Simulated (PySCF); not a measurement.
**ClNO (nitrosyl chloride) at wB97X-V/STO-6G**

What is the vertical singlet–triplet gap of ClNO (nitrosyl chloride) at wB97X-V/STO-6G? 

Program for the calculation: PySCF 2.14.0.

**The experiment to reproduce.**

From NIST CCCBDB, for the gas: dipole moment 1.9 D.

The session ends by setting its results against them.

## Step 1: The system as given

The species is ClNO (3 atoms), typed as a singlet with charge 0. SMILES: `O=NCl`. The shape is that of a PBE0-D4/def2-TZVP optimisation.

Bond lengths: O1–N2 1.127 Å, N2–Cl3 1.944 Å. Angles: O1–N2–Cl3 113.9°.

## Step 2: A single-point energy at wB97X-V/STO-6G

Input file input.py:

```python
from pyscf import gto, dft

mol = gto.M(
    atom=[
    ('O', (1.000080, -0.338330, 0.513880)),
    ('N', (0.052050, -0.599550, -0.035840)),
    ('Cl', (-1.052130, 0.937900, -0.478040)),
],
    verbose=4,
    max_memory=1860,
    basis='sto-6g',
    charge=0,
    spin=0,
)

mf = dft.RKS(mol)
mf.xc = 'wb97x-v'
mf.grids.level = 5
mf.nlcgrids.level = 1
mf.conv_tol = 1e-10
mf.kernel()
if not mf.converged:
    mf = mf.newton().run(mf.mo_coeff, mf.mo_occ)

energy = mf.e_tot
print('Final energy', energy)
```

Started as:

```bash
$ OMP_NUM_THREADS=1 python input.py
```

What it wrote:

```text
PySCF version 2.14.0

[INPUT] num. atoms = 3
[INPUT] num. electrons = 32
[INPUT] charge = 0
[INPUT] spin (= nelec alpha-beta = 2S) = 0
[INPUT] symmetry False subgroup None
[INPUT] Mole.unit = angstrom
[INPUT] Symbol           X                Y                Z      unit          X                Y                Z       unit  Magmom
[INPUT]  1 O      1.000080000000  -0.338330000000   0.513880000000 AA    1.889877302655  -0.639351039724   0.971092460891 Bohr   0.0
[INPUT]  2 N      0.052050000000  -0.599550000000  -0.035840000000 AA    0.098360244784  -1.132985297983  -0.067727784304 Bohr   0.0
[INPUT]  3 Cl    -1.052130000000   0.937900000000  -0.478040000000 AA   -1.988237547439   1.772374132230  -0.903364676587 Bohr   0.0

nuclear repulsion = 86.2494625031143
number of shells = 11
number of NR pGTOs = 114
number of NR cGTOs = 19
basis = sto-6g
ecp = {}

[... 64 lines left out ...]
converged SCF energy = -587.903596332095
Final energy -587.9035963320948
```

Wall time 16 s (1 thread of Arm Neoverse V1, shared host); peak memory 0.19 GiB.

## Step 3: The triplet at the same level

Input file run.py:

```python
from pyscf import gto, dft

molecule = gto.Mole()
molecule.atom = '''
O        1.000080      -0.338330       0.513880
N        0.052050      -0.599550      -0.035840
Cl      -1.052130       0.937900      -0.478040
'''
molecule.verbose = 4
molecule.spin = 2
molecule.charge = 0
molecule.basis = 'sto-6g'
molecule.max_memory = 1860
molecule.build()

ks = dft.UKS(molecule)
ks.xc = 'wb97x-v'
ks.nlcgrids.level = 1
ks.grids.level = 5
ks.conv_tol = 1e-10
ks.kernel()
if not ks.converged:
    ks = ks.newton().run(ks.mo_coeff, ks.mo_occ)

e_tot = ks.e_tot
print('Final energy', e_tot)
```

Started as:

```bash
$ OMP_NUM_THREADS=1 python run.py
```

What it wrote:

```text
PySCF version 2.14.0

[INPUT] num. atoms = 3
[INPUT] num. electrons = 32
[INPUT] charge = 0
[INPUT] spin (= nelec alpha-beta = 2S) = 2
[INPUT] symmetry False subgroup None
[INPUT] Mole.unit = angstrom
[INPUT] Symbol           X                Y                Z      unit          X                Y                Z       unit  Magmom
[INPUT]  1 O      1.000080000000  -0.338330000000   0.513880000000 AA    1.889877302655  -0.639351039724   0.971092460891 Bohr   0.0
[INPUT]  2 N      0.052050000000  -0.599550000000  -0.035840000000 AA    0.098360244784  -1.132985297983  -0.067727784304 Bohr   0.0
[INPUT]  3 Cl    -1.052130000000   0.937900000000  -0.478040000000 AA   -1.988237547439   1.772374132230  -0.903364676587 Bohr   0.0

nuclear repulsion = 86.2494625031143
number of shells = 11
number of NR pGTOs = 114
number of NR cGTOs = 19
basis = sto-6g
ecp = {}

[... 45 lines left out ...]
WARN: HOMO -0.0459892228309156 >= LUMO -0.297558184744853
[... 54 lines left out ...]
converged SCF energy = -587.833013610592  <S^2> = 2.0112187  2S+1 = 3.0074698
Final energy -587.8330136105924
```

It took 21 s on 1 thread of Arm Neoverse V1, shared host; peak memory 0.2 GiB.

## Step 4: Summary of results

Level: wB97X-V/STO-6G.

```
                                        quantity          value
                           singlet: total energy  -587.90360 Eh
                          singlet: dipole moment         2.39 D
                            singlet: HOMO energy       -8.70 eV
                            singlet: LUMO energy        0.96 eV
                          singlet: HOMO–LUMO gap        9.66 eV
                           triplet: total energy  -587.83301 Eh
                          triplet: dipole moment         0.86 D
     triplet: HOMO energy (highest over α and β)       -6.75 eV
      triplet: LUMO energy (lowest over α and β)       -1.06 eV
                                   triplet: ⟨S²⟩          2.011
vertical energy of the triplet above the singlet       1.921 eV
```

In words: At this shape the triplet lies 1.92 eV (185 kJ/mol) above the singlet. Mulliken charges (singlet) run from -0.21 on Cl3 to +0.17 on N2; they depend strongly on the basis. At wB97X-V/STO-6G: The measured dipole moment is 1.90 D (NIST CCCBDB); the computed value is 0.49 D (26 %) too high.
